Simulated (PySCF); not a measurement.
# CO2: core binding energies at several levels of theory

How much do the core binding energies of CO2 (`O=C=O`) depend on the level of theory, and what does each level cost?

Programs: PySCF 2.14.0, with density-fitted response routines of our own. Each step states its level of theory. These are calculated values for one molecule in the gas phase, unless marked as measured. Atoms are numbered from 0 throughout.

**The experiment to reproduce.**

From Zheng, Zhang, Jin, Southworth, Cheng, Phys. Chem. Chem. Phys. 2022, 24, 13587, for the gas: O1s binding energy of O0 541.34 eV; C1s binding energy of C1 297.69 eV.

The runs below are set against these values where they give the same quantity.

## (1) Starting geometry

3 atoms, charge 0, multiplicity 1; geometry from: GFN2-xTB. The atoms were then displaced at random by about 0.01 Å, so the start is not that level's minimum.

Bonds of the start (Å): O0–C1 1.11, C1–O2 1.13.

## (2) Relaxing the molecule at PBE0-D3(BJ)/def2-SVP

What the job is given:

```
{"job": {"xc": "PBE0", "basis": "def2-SVP", "d3": "d3bj", "grid": 1, "shake": 0.01, "kind": "geom"}, "charge": 0, "multiplicity": 1}
O     -1.080810     0.338810    -0.001920
C     -0.001840     0.065260    -0.006350
O      1.088660    -0.227120    -0.010910
```

Run with:

```bash
$ OMP_NUM_THREADS=1 python probes_run.py task.json out
```

One launch serves the whole session: the jobs run in the order shown.

Standard output:

```text
step   0  E = -188.23699072  max force = 0.117053
step   1  E = -188.24409433  max force = 0.014822
step   2  E = -188.24421161  max force = 0.004577
step   3  E = -188.24422137  max force = 0.000451
step   4  E = -188.24422103  max force = 0.000233
optimisation converged
```

Wall time 4.2 s (1 thread of Intel Xeon Platinum 8175M at 2.50GHz, shared host); peak memory 0.26 GiB.

Along the way:

```tsv
step	energy from step 0 (eV)	largest force component (eV/Å)
0	0.0000	6.0191
1	-0.1933	0.7622
2	-0.1965	0.2354
3	-0.1968	0.0232
4	-0.1967	0.0120
```

Distances of close pairs at the start and the end, largest changes first:

```tsv
bond	before (Å)	after (Å)	change (Å)
O0–C1	1.113	1.159	+0.046
C1–O2	1.129	1.159	+0.030
```

The final coordinates are the input of the step that follows.

```tsv
at the end point	value
point group (found at 0.08 Å tolerance)	Dinfh
rotational constants (GHz, main isotopes)	11.758, 11.758
dipole moment (D)	0.00
```

## (3) Core-electron binding energies: SCAN, X2C

What the job is given:

```
{"job": {"kind": "xps"}, "charge": 0, "multiplicity": 1}
O     -1.187957     0.308259    -0.057177
C     -0.067219     0.012587    -0.066331
O      1.053588    -0.282921    -0.075485
```

Method: delta-SCF UKS SCAN, pcX-2 on the ionised atom, pcseg-1 elsewhere, spin-free X2C.

Standard output:

```text
ground state, core basis on atom 0 (O), 73 functions
  cycle   1  E = -188.52239306  |g| = 8.51e-01
  cycle   2  E = -188.14953911  |g| = 1.68e+00
  cycle   3  E = -188.63761784  |g| = 2.09e-01
  cycle   4  E = -188.64318361  |g| = 1.32e-01
  cycle   5  E = -188.64640364  |g| = 1.41e-02
  cycle   6  E = -188.64642984  |g| = 4.73e-03
  cycle   7  E = -188.64643444  |g| = 5.78e-04
  cycle   8  E = -188.64643391  |g| = 4.86e-05
  E(ground) = -188.65123004 Eh
hole in O 1s of atom 0
  cycle   1  E = -167.96063378  |g| = 2.22e+00
  cycle   2  E = -166.96590199  |g| = 2.48e+00
  cycle   3  E = -168.18363944  |g| = 1.18e+00
  cycle   4  E = -168.63128094  |g| = 5.78e-01
  cycle   5  E = -168.74696408  |g| = 1.19e-01
  cycle   6  E = -168.75141996  |g| = 3.31e-02
  cycle   7  E = -168.75183808  |g| = 6.42e-03
  cycle   8  E = -168.75185754  |g| = 1.07e-03
  cycle   9  E = -168.75185891  |g| = 3.68e-04
  E(ion) = -168.75874999 Eh   <S^2> = 0.7646   hole on atom = 1.000   binding energy = 541.302 eV
ground state, core basis on atom 1 (C), 73 functions
  cycle   1  E = -188.62389101  |g| = 9.75e-02
  cycle   2  E = -188.61640902  |g| = 2.12e-01
  cycle   3  E = -188.62481039  |g| = 3.65e-02
  cycle   4  E = -188.62493892  |g| = 2.73e-02
  cycle   5  E = -188.62507206  |g| = 8.12e-04
  cycle   6  E = -188.62507205  |g| = 1.39e-04
  E(ground) = -188.63487054 Eh
hole in C 1s of atom 1
  cycle   1  E = -177.19543469  |g| = 1.49e+00
  cycle   2  E = -176.29185837  |g| = 2.06e+00
  cycle   3  E = -177.49615803  |g| = 7.51e-01
  cycle   4  E = -177.68395702  |g| = 1.30e-01
  cycle   5  E = -177.68910565  |g| = 2.86e-02
  cycle   6  E = -177.68937716  |g| = 5.29e-03
  cycle   7  E = -177.68937764  |g| = 6.98e-03
  cycle   8  E = -177.68939416  |g| = 2.80e-03
  cycle   9  E = -177.68940047  |g| = 5.70e-04
  cycle  10  E = -177.68940103  |g| = 1.12e-04
  E(ion) = -177.69915262 Eh   <S^2> = 0.7758   hole on atom = 1.000   binding energy = 297.576 eV
```

It took 3.3 s on 1 thread of Intel Xeon Platinum 8175M at 2.50GHz, shared host; peak memory 0.27 GiB.

Binding energies by hole, beside the orbital energy of the ground state; the difference holds orbital relaxation and, for a density functional, its self-interaction error:

```tsv
hole	stands for	environment	ΔSCF (eV)	−ε (eV)	⟨S²⟩	measured (eV)
O1s on O0	O0, O2	carbonyl oxygen	541.30	518.9	0.765	541.34
C1s on C1	C1	central carbon of a heterocumulene	297.58	278.6	0.776	297.69
```

Measured: gas; Zheng, Zhang, Jin, Southworth, Cheng, Phys. Chem. Chem. Phys. 2022, 24, 13587.

Each hole run stands for the others of its class of like atoms.

## (4) Core holes by ΔSCF: r2SCAN, X2C

What the job is given:

```
{"job": {"kind": "xps", "xc": "r2SCAN"}, "charge": 0, "multiplicity": 1}
O     -1.187957     0.308259    -0.057177
C     -0.067219     0.012587    -0.066331
O      1.053588    -0.282921    -0.075485
```

Method: delta-SCF UKS r2SCAN, pcX-2 on the ionised atom, pcseg-1 elsewhere, spin-free X2C.

Standard output:

```text
ground state, core basis on atom 0 (O), 73 functions
  cycle   1  E = -188.48982091  |g| = 8.79e-01
  cycle   2  E = -188.09387889  |g| = 1.72e+00
  cycle   3  E = -188.62073228  |g| = 1.40e-01
  cycle   4  E = -188.62086279  |g| = 1.45e-01
  cycle   5  E = -188.62482824  |g| = 1.58e-02
  cycle   6  E = -188.62488004  |g| = 2.07e-03
  cycle   7  E = -188.62488064  |g| = 2.20e-04
  E(ground) = -188.62473222 Eh
hole in O 1s of atom 0
  cycle   1  E = -167.94786319  |g| = 2.21e+00
  cycle   2  E = -166.87790092  |g| = 2.53e+00
  cycle   3  E = -168.15623107  |g| = 1.19e+00
  cycle   4  E = -168.60495844  |g| = 5.92e-01
  cycle   5  E = -168.72892021  |g| = 1.15e-01
  cycle   6  E = -168.73294670  |g| = 3.50e-02
  cycle   7  E = -168.73337865  |g| = 8.60e-03
  cycle   8  E = -168.73340784  |g| = 5.38e-04
  cycle   9  E = -168.73340828  |g| = 2.11e-04
  E(ion) = -168.73302747 Eh   <S^2> = 0.7614   hole on atom = 1.000   binding energy = 541.281 eV
ground state, core basis on atom 1 (C), 73 functions
  cycle   1  E = -188.60598874  |g| = 1.06e-01
  cycle   2  E = -188.59891166  |g| = 2.11e-01
  cycle   3  E = -188.60694244  |g| = 4.73e-02
  cycle   4  E = -188.60715720  |g| = 3.51e-02
  cycle   5  E = -188.60738523  |g| = 1.19e-03
  cycle   6  E = -188.60738688  |g| = 1.10e-04
  E(ground) = -188.60671464 Eh
hole in C 1s of atom 1
  cycle   1  E = -177.18972882  |g| = 1.49e+00
  cycle   2  E = -176.28253541  |g| = 2.05e+00
  cycle   3  E = -177.47377731  |g| = 7.63e-01
  cycle   4  E = -177.67059022  |g| = 1.25e-01
  cycle   5  E = -177.67580744  |g| = 1.93e-02
  cycle   6  E = -177.67590055  |g| = 1.30e-02
  cycle   7  E = -177.67589976  |g| = 1.33e-02
  cycle   8  E = -177.67597355  |g| = 9.52e-04
  cycle   9  E = -177.67597561  |g| = 3.01e-04
  E(ion) = -177.67531649 Eh   <S^2> = 0.7709   hole on atom = 1.000   binding energy = 297.458 eV
```

Wall time 3.2 s (1 thread of Intel Xeon Platinum 8175M at 2.50GHz, shared host); peak memory 0.27 GiB.

The holes in one table. −ε is the ground-state orbital energy:

```tsv
hole	stands for	environment	ΔSCF (eV)	−ε (eV)	⟨S²⟩	measured (eV)
O1s on O0	O0, O2	carbonyl oxygen	541.28	518.3	0.761	541.34
C1s on C1	C1	central carbon of a heterocumulene	297.46	278.1	0.771	297.69
```

Measured: gas; Zheng, Zhang, Jin, Southworth, Cheng, Phys. Chem. Chem. Phys. 2022, 24, 13587.

Each hole run stands for the others of its class of like atoms.

## (5) X-ray photoelectron lines: B3LYP, X2C

What the job is given:

```
{"job": {"kind": "xps", "xc": "B3LYP"}, "charge": 0, "multiplicity": 1}
O     -1.187957     0.308259    -0.057177
C     -0.067219     0.012587    -0.066331
O      1.053588    -0.282921    -0.075485
```

With the program's defaults for keys left out, this is: delta-SCF UKS B3LYP, pcX-2 on the ionised atom, pcseg-1 elsewhere, spin-free X2C.

Standard output:

```text
ground state, core basis on atom 0 (O), 73 functions
  cycle   1  E = -188.57272691  |g| = 9.10e-01
  cycle   2  E = -188.24404333  |g| = 1.65e+00
  cycle   3  E = -188.71789538  |g| = 8.36e-02
  cycle   4  E = -188.71719061  |g| = 1.07e-01
  cycle   5  E = -188.71928315  |g| = 8.07e-03
  cycle   6  E = -188.71929663  |g| = 1.41e-03
  cycle   7  E = -188.71929791  |g| = 1.62e-04
  E(ground) = -188.71934604 Eh
hole in O 1s of atom 0
  cycle   1  E = -168.04456840  |g| = 2.23e+00
  cycle   2  E = -167.30588155  |g| = 2.37e+00
  cycle   3  E = -168.46498745  |g| = 9.81e-01
  cycle   4  E = -168.71775646  |g| = 5.62e-01
  cycle   5  E = -168.82947576  |g| = 8.34e-02
  cycle   6  E = -168.83174478  |g| = 1.75e-02
  cycle   7  E = -168.83186344  |g| = 3.37e-03
  cycle   8  E = -168.83186876  |g| = 4.20e-04
  E(ion) = -168.83192021 Eh   <S^2> = 0.7579   hole on atom = 1.000   binding energy = 541.164 eV
ground state, core basis on atom 1 (C), 73 functions
  cycle   1  E = -188.69999825  |g| = 7.46e-02
  cycle   2  E = -188.69769755  |g| = 1.28e-01
  cycle   3  E = -188.70057762  |g| = 2.58e-02
  cycle   4  E = -188.70064254  |g| = 1.86e-02
  cycle   5  E = -188.70070460  |g| = 1.40e-03
  cycle   6  E = -188.70070418  |g| = 5.62e-05
  E(ground) = -188.70091526 Eh
hole in C 1s of atom 1
  cycle   1  E = -177.27025787  |g| = 1.50e+00
  cycle   2  E = -176.52839656  |g| = 1.97e+00
  cycle   3  E = -177.61559659  |g| = 6.45e-01
  cycle   4  E = -177.74953276  |g| = 1.21e-01
  cycle   5  E = -177.75448597  |g| = 1.47e-02
  cycle   6  E = -177.75458578  |g| = 2.93e-03
  cycle   7  E = -177.75458264  |g| = 6.29e-03
  cycle   8  E = -177.75459806  |g| = 1.35e-03
  cycle   9  E = -177.75460025  |g| = 2.00e-04
  E(ion) = -177.75478741 Eh   <S^2> = 0.7637   hole on atom = 1.000   binding energy = 297.859 eV
```

It took 3.3 s on 1 thread of Intel Xeon Platinum 8175M at 2.50GHz, shared host; peak memory 0.29 GiB.

Binding energies by hole, beside the orbital energy of the ground state; the difference holds orbital relaxation and, for a density functional, its self-interaction error:

```tsv
hole	stands for	environment	ΔSCF (eV)	−ε (eV)	⟨S²⟩	measured (eV)
O1s on O0	O0, O2	carbonyl oxygen	541.16	523.2	0.758	541.34
C1s on C1	C1	central carbon of a heterocumulene	297.86	282.1	0.764	297.69
```

Measured: gas; Zheng, Zhang, Jin, Southworth, Cheng, Phys. Chem. Chem. Phys. 2022, 24, 13587.

Each hole run stands for the others of its class of like atoms.

## (6) X-ray photoelectron lines: PBE0, X2C

What the job is given:

```
{"job": {"kind": "xps", "xc": "PBE0"}, "charge": 0, "multiplicity": 1}
O     -1.187957     0.308259    -0.057177
C     -0.067219     0.012587    -0.066331
O      1.053588    -0.282921    -0.075485
```

Method: delta-SCF UKS PBE0, pcX-2 on the ionised atom, pcseg-1 elsewhere, spin-free X2C.

Standard output:

```text
ground state, core basis on atom 0 (O), 73 functions
  cycle   1  E = -188.38681028  |g| = 8.44e-01
  cycle   2  E = -188.15055624  |g| = 1.45e+00
  cycle   3  E = -188.51417605  |g| = 6.24e-02
  cycle   4  E = -188.51377391  |g| = 7.95e-02
  cycle   5  E = -188.51493565  |g| = 4.65e-03
  cycle   6  E = -188.51494154  |g| = 1.08e-03
  cycle   7  E = -188.51494088  |g| = 1.41e-04
  E(ground) = -188.51501174 Eh
hole in O 1s of atom 0
  cycle   1  E = -167.85748641  |g| = 2.23e+00
  cycle   2  E = -167.30119510  |g| = 2.23e+00
  cycle   3  E = -168.34526487  |g| = 8.94e-01
  cycle   4  E = -168.55461779  |g| = 5.05e-01
  cycle   5  E = -168.64536361  |g| = 7.43e-02
  cycle   6  E = -168.64719920  |g| = 1.22e-02
  cycle   7  E = -168.64725913  |g| = 2.35e-03
  cycle   8  E = -168.64726217  |g| = 5.09e-04
  cycle   9  E = -168.64726284  |g| = 1.70e-04
  E(ion) = -168.64733575 Eh   <S^2> = 0.7595   hole on atom = 1.000   binding energy = 540.627 eV
ground state, core basis on atom 1 (C), 73 functions
  cycle   1  E = -188.49542190  |g| = 9.00e-02
  cycle   2  E = -188.49296709  |g| = 1.35e-01
  cycle   3  E = -188.49610580  |g| = 3.10e-02
  cycle   4  E = -188.49620853  |g| = 2.10e-02
  cycle   5  E = -188.49628807  |g| = 6.79e-04
  cycle   6  E = -188.49628852  |g| = 4.48e-05
  E(ground) = -188.49651673 Eh
hole in C 1s of atom 1
  cycle   1  E = -177.09000480  |g| = 1.50e+00
  cycle   2  E = -176.48651221  |g| = 1.85e+00
  cycle   3  E = -177.44939390  |g| = 6.09e-01
  cycle   4  E = -177.56959795  |g| = 1.03e-01
  cycle   5  E = -177.57320637  |g| = 1.23e-02
  cycle   6  E = -177.57329250  |g| = 2.94e-03
  cycle   7  E = -177.57331087  |g| = 1.31e-03
  cycle   8  E = -177.57331066  |g| = 2.88e-03
  cycle   9  E = -177.57331370  |g| = 2.68e-04
  E(ion) = -177.57352266 Eh   <S^2> = 0.7686   hole on atom = 1.000   binding energy = 297.230 eV
```

Wall time 3.3 s (1 thread of Intel Xeon Platinum 8175M at 2.50GHz, shared host); peak memory 0.29 GiB.

Binding energies by hole, beside the orbital energy of the ground state; the difference holds orbital relaxation and, for a density functional, its self-interaction error:

```tsv
hole	stands for	environment	ΔSCF (eV)	−ε (eV)	⟨S²⟩	measured (eV)
O1s on O0	O0, O2	carbonyl oxygen	540.63	525.3	0.759	541.34
C1s on C1	C1	central carbon of a heterocumulene	297.23	283.4	0.769	297.69
```

Measured: gas; Zheng, Zhang, Jin, Southworth, Cheng, Phys. Chem. Chem. Phys. 2022, 24, 13587.

Each hole run stands for the others of its class of like atoms.

## (7) Core holes by ΔSCF: PBE, X2C

What the job is given:

```
{"job": {"kind": "xps", "xc": "PBE"}, "charge": 0, "multiplicity": 1}
O     -1.187957     0.308259    -0.057177
C     -0.067219     0.012587    -0.066331
O      1.053588    -0.282921    -0.075485
```

Method: delta-SCF UKS PBE, pcX-2 on the ionised atom, pcseg-1 elsewhere, spin-free X2C.

Standard output:

```text
ground state, core basis on atom 0 (O), 73 functions
  cycle   1  E = -188.38023752  |g| = 9.26e-01
  cycle   2  E = -187.80239027  |g| = 2.01e+00
  cycle   3  E = -188.52331975  |g| = 1.90e-01
  cycle   4  E = -188.52299800  |g| = 2.04e-01
  cycle   5  E = -188.53068806  |g| = 2.38e-02
  cycle   6  E = -188.53080898  |g| = 2.79e-03
  cycle   7  E = -188.53081030  |g| = 2.69e-04
  E(ground) = -188.53089439 Eh
hole in O 1s of atom 0
  cycle   1  E = -167.88769073  |g| = 2.24e+00
  cycle   2  E = -166.40001434  |g| = 2.80e+00
  cycle   3  E = -167.93955183  |g| = 1.34e+00
  cycle   4  E = -168.49686154  |g| = 7.07e-01
  cycle   5  E = -168.66993858  |g| = 1.40e-01
  cycle   6  E = -168.67497811  |g| = 6.16e-02
  cycle   7  E = -168.67628420  |g| = 1.78e-02
  cycle   8  E = -168.67640709  |g| = 1.00e-03
  cycle   9  E = -168.67640744  |g| = 5.14e-04
  cycle  10  E = -168.67640740  |g| = 8.25e-05
  E(ion) = -168.67649648 Eh   <S^2> = 0.7575   hole on atom = 1.000   binding energy = 540.266 eV
ground state, core basis on atom 1 (C), 73 functions
  cycle   1  E = -188.51040779  |g| = 1.05e-01
  cycle   2  E = -188.50308642  |g| = 2.11e-01
  cycle   3  E = -188.51069859  |g| = 6.34e-02
  cycle   4  E = -188.51106859  |g| = 4.74e-02
  cycle   5  E = -188.51148132  |g| = 2.57e-03
  cycle   6  E = -188.51148108  |g| = 1.37e-04
  E(ground) = -188.51177274 Eh
hole in C 1s of atom 1
  cycle   1  E = -177.13544495  |g| = 1.51e+00
  cycle   2  E = -175.93750330  |g| = 2.27e+00
  cycle   3  E = -177.38677980  |g| = 8.35e-01
  cycle   4  E = -177.61487997  |g| = 1.64e-01
  cycle   5  E = -177.62390110  |g| = 2.55e-02
  cycle   6  E = -177.62390628  |g| = 2.58e-02
  cycle   7  E = -177.62414299  |g| = 6.53e-03
  cycle   8  E = -177.62415944  |g| = 4.85e-04
  E(ion) = -177.62442510 Eh   <S^2> = 0.7638   hole on atom = 1.000   binding energy = 296.260 eV
```

It took 2.4 s on 1 thread of Intel Xeon Platinum 8175M at 2.50GHz, shared host; peak memory 0.29 GiB.

The holes in one table. −ε is the ground-state orbital energy:

```tsv
hole	stands for	environment	ΔSCF (eV)	−ε (eV)	⟨S²⟩	measured (eV)
O1s on O0	O0, O2	carbonyl oxygen	540.27	512.7	0.758	541.34
C1s on C1	C1	central carbon of a heterocumulene	296.26	273.7	0.764	297.69
```

Measured: gas; Zheng, Zhang, Jin, Southworth, Cheng, Phys. Chem. Chem. Phys. 2022, 24, 13587.

Each hole run stands for the others of its class of like atoms.

## (8) Core holes by ΔSCF: TPSS, X2C

What the job is given:

```
{"job": {"kind": "xps", "xc": "TPSS"}, "charge": 0, "multiplicity": 1}
O     -1.187957     0.308259    -0.057177
C     -0.067219     0.012587    -0.066331
O      1.053588    -0.282921    -0.075485
```

Method: delta-SCF UKS TPSS, pcX-2 on the ionised atom, pcseg-1 elsewhere, spin-free X2C.

Standard output:

```text
ground state, core basis on atom 0 (O), 73 functions
  cycle   1  E = -188.59252244  |g| = 9.35e-01
  cycle   2  E = -188.06607839  |g| = 1.93e+00
  cycle   3  E = -188.73804999  |g| = 1.70e-01
  cycle   4  E = -188.73731283  |g| = 1.91e-01
  cycle   5  E = -188.74413563  |g| = 2.20e-02
  cycle   6  E = -188.74423706  |g| = 2.34e-03
  cycle   7  E = -188.74423745  |g| = 1.85e-04
  E(ground) = -188.74437183 Eh
hole in O 1s of atom 0
  cycle   1  E = -168.06829182  |g| = 2.24e+00
  cycle   2  E = -166.73460814  |g| = 2.71e+00
  cycle   3  E = -168.18382766  |g| = 1.28e+00
  cycle   4  E = -168.68008906  |g| = 6.97e-01
  cycle   5  E = -168.85168078  |g| = 1.32e-01
  cycle   6  E = -168.85647263  |g| = 5.18e-02
  cycle   7  E = -168.85740155  |g| = 1.46e-02
  cycle   8  E = -168.85748618  |g| = 9.63e-04
  cycle   9  E = -168.85748608  |g| = 3.25e-04
  E(ion) = -168.85759158 Eh   <S^2> = 0.7583   hole on atom = 1.000   binding energy = 541.147 eV
ground state, core basis on atom 1 (C), 73 functions
  cycle   1  E = -188.72379029  |g| = 4.35e-01
  cycle   2  E = -188.71702397  |g| = 2.04e-01
  cycle   3  E = -188.68345707  |g| = 4.65e-01
  cycle   4  E = -188.72402421  |g| = 6.86e-02
  cycle   5  E = -188.72490432  |g| = 4.11e-03
  cycle   6  E = -188.72490708  |g| = 1.29e-03
  cycle   7  E = -188.72490730  |g| = 2.74e-04
  E(ground) = -188.72534149 Eh
hole in C 1s of atom 1
  cycle   1  E = -177.31462031  |g| = 1.51e+00
  cycle   2  E = -176.19994937  |g| = 2.22e+00
  cycle   3  E = -177.58639808  |g| = 8.03e-01
  cycle   4  E = -177.79821042  |g| = 1.60e-01
  cycle   5  E = -177.80662568  |g| = 3.29e-02
  cycle   6  E = -177.80478178  |g| = 7.68e-02
  cycle   7  E = -177.80704942  |g| = 2.62e-03
  cycle   8  E = -177.80705418  |g| = 6.41e-04
  cycle   9  E = -177.80705549  |g| = 1.75e-04
  E(ion) = -177.80743536 Eh   <S^2> = 0.7653   hole on atom = 1.000   binding energy = 297.091 eV
```

It took 3.5 s on 1 thread of Intel Xeon Platinum 8175M at 2.50GHz, shared host; peak memory 0.29 GiB.

The holes in one table. −ε is the ground-state orbital energy:

```tsv
hole	stands for	environment	ΔSCF (eV)	−ε (eV)	⟨S²⟩	measured (eV)
O1s on O0	O0, O2	carbonyl oxygen	541.15	516.3	0.758	541.34
C1s on C1	C1	central carbon of a heterocumulene	297.09	276.5	0.765	297.69
```

Measured: gas; Zheng, Zhang, Jin, Southworth, Cheng, Phys. Chem. Chem. Phys. 2022, 24, 13587.

Each hole run stands for the others of its class of like atoms.

## (9) Core-electron binding energies: HF, X2C

What the job is given:

```
{"job": {"kind": "xps", "xc": "HF"}, "charge": 0, "multiplicity": 1}
O     -1.187957     0.308259    -0.057177
C     -0.067219     0.012587    -0.066331
O      1.053588    -0.282921    -0.075485
```

Method: delta-SCF UKS HF, pcX-2 on the ionised atom, pcseg-1 elsewhere, spin-free X2C.

Standard output:

```text
ground state, core basis on atom 0 (O), 73 functions
  cycle   1  E = -187.63631335  |g| = 7.78e-01
  cycle   2  E = -187.70478698  |g| = 5.33e-01
  cycle   3  E = -187.75283172  |g| = 4.60e-02
  cycle   4  E = -187.75329354  |g| = 1.15e-02
  cycle   5  E = -187.75334468  |g| = 3.11e-03
  cycle   6  E = -187.75334750  |g| = 1.94e-03
  cycle   7  E = -187.75334840  |g| = 3.23e-04
  E(ground) = -187.75334840 Eh
hole in O 1s of atom 0
  cycle   1  E = -167.08683161  |g| = 2.19e+00
  cycle   2  E = -167.55152949  |g| = 1.20e+00
  cycle   3  E = -167.86583365  |g| = 1.82e-01
  cycle   4  E = -167.87391675  |g| = 9.53e-02
  cycle   5  E = -167.87728325  |g| = 1.87e-02
  cycle   6  E = -167.87758099  |g| = 8.01e-03
  cycle   7  E = -167.87767038  |g| = 3.29e-03
  cycle   8  E = -167.87769503  |g| = 2.09e-03
  cycle   9  E = -167.87771037  |g| = 1.61e-03
  cycle  10  E = -167.87772786  |g| = 9.98e-04
  cycle  11  E = -167.87773705  |g| = 1.91e-04
  E(ion) = -167.87773705 Eh   <S^2> = 0.7741   hole on atom = 1.000   binding energy = 540.843 eV
ground state, core basis on atom 1 (C), 73 functions
  cycle   1  E = -187.73511692  |g| = 5.36e-02
  cycle   2  E = -187.73538843  |g| = 3.46e-02
  cycle   3  E = -187.73559043  |g| = 5.31e-03
  cycle   4  E = -187.73559571  |g| = 1.55e-03
  cycle   5  E = -187.73559617  |g| = 3.35e-04
  E(ground) = -187.73559617 Eh
hole in C 1s of atom 1
  cycle   1  E = -176.27174085  |g| = 1.47e+00
  cycle   2  E = -176.48362607  |g| = 9.15e-01
  cycle   3  E = -176.71793221  |g| = 2.51e-01
  cycle   4  E = -176.73834966  |g| = 3.34e-02
  cycle   5  E = -176.73922943  |g| = 1.86e-02
  cycle   6  E = -176.74007579  |g| = 1.21e-02
  cycle   7  E = -176.74073566  |g| = 4.01e-03
  cycle   8  E = -176.74078788  |g| = 2.61e-03
  cycle   9  E = -176.74079355  |g| = 7.13e-04
  cycle  10  E = -176.74079429  |g| = 9.72e-05
  E(ion) = -176.74079429 Eh   <S^2> = 0.8166   hole on atom = 1.000   binding energy = 299.184 eV
```

Wall time 1.4 s (1 thread of Intel Xeon Platinum 8175M at 2.50GHz, shared host); peak memory 0.29 GiB.

The holes in one table. −ε is the ground-state orbital energy:

```tsv
hole	stands for	environment	ΔSCF (eV)	−ε (eV)	⟨S²⟩	measured (eV)
O1s on O0	O0, O2	carbonyl oxygen	540.84	562.4	0.774	541.34
C1s on C1	C1	central carbon of a heterocumulene	299.18	311.9	0.817	297.69
```

Measured: gas; Zheng, Zhang, Jin, Southworth, Cheng, Phys. Chem. Chem. Phys. 2022, 24, 13587.

Each hole run stands for the others of its class of like atoms.

[end of part 1 of 2]
